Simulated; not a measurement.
## Data sheet: ScIr (DFT)

ScIr:
```
CELL_PARAMETERS angstrom
      3.16214     0.00000     0.00000
      0.00000     3.16214     0.00000
      0.00000     0.00000     3.16214
ATOMIC_POSITIONS crystal
  Sc 0.50000 0.50000 0.50000
  Ir 0.00000 0.00000 0.00000
```

Space group Pm-3m (No. 221), CsCl type; conventional cell a = b = c = 3.162 Å, α = β = γ = 90.00°.

Method: the unnamed program at the LDA level (PAW). The cell and atoms are relaxed at this level. Other levels are named where they apply.

Cell and energy:

- Volume per atom = 15.81 Å³
- Density = 12.46 g/cm³
- Formation energy from the elements (no fitted shifts) = -1.05 eV/atom

Electronic structure:

- Electronic character: metallic (no gap)
- Density of states at the Fermi level: 0.21 states/eV per atom (mean over ±0.08 eV)

Mechanics:

Bulk modulus (Birch–Murnaghan fit): 195 GPa
Pressure derivative B′: 4.3
Elastic constants (relaxed ions, GPa): C11 = 246, C12 = 169, C44 = 91.8
Mechanical stability: stable (all eigenvalues of C positive)
Hill bulk and shear moduli: 195 and 64.9 GPa
Young's modulus: 175 GPa
Poisson's ratio: 0.35
Debye temperature from the elastic constants: 304 K

Phonons:

- Highest zone-centre frequency = 6.43 THz
- Zone-centre stability = no imaginary mode at Γ

Measured values beside these (the calculation is for a static lattice, so differences also hold thermal and zero-point effects unless the basis says static lattice):

| quantity | measured | LDA | basis and source |
|---|---|---|---|
| ΔH_f (eV/atom) | -0.93 | -1.05 | room temperature; 298 K; as given in Amanda Wang, Ryan Kingsbury, Matthew McDermott et al., Scientific Reports (2021), doi:10.1038/s41598-021-94550-5 |

The workflow started from a Materials Project entry (that database holds measured and hypothetical structures alike); the Crystallography Open Database files this formula in space group No. 221, but the cells were not matched. Whether it is the stable phase at ambient conditions was not checked. The LDA relaxation kept the symmetry of its start. No spin polarisation was allowed. As this level gives no gap, shear constants depend on the k-mesh and smearing (Fermi–Dirac, 0.1 eV here). As this level gives no gap, phonon frequencies hold no LO–TO term and depend on the k-mesh and smearing (Fermi–Dirac, 0.1 eV here). The references are the lowest solids computed at this level, not always the standard phases. Scalar-relativistic: spin–orbit coupling is off unless named, which matters more the heavier the elements.

Potentials: the later of the program's two PAW sets.
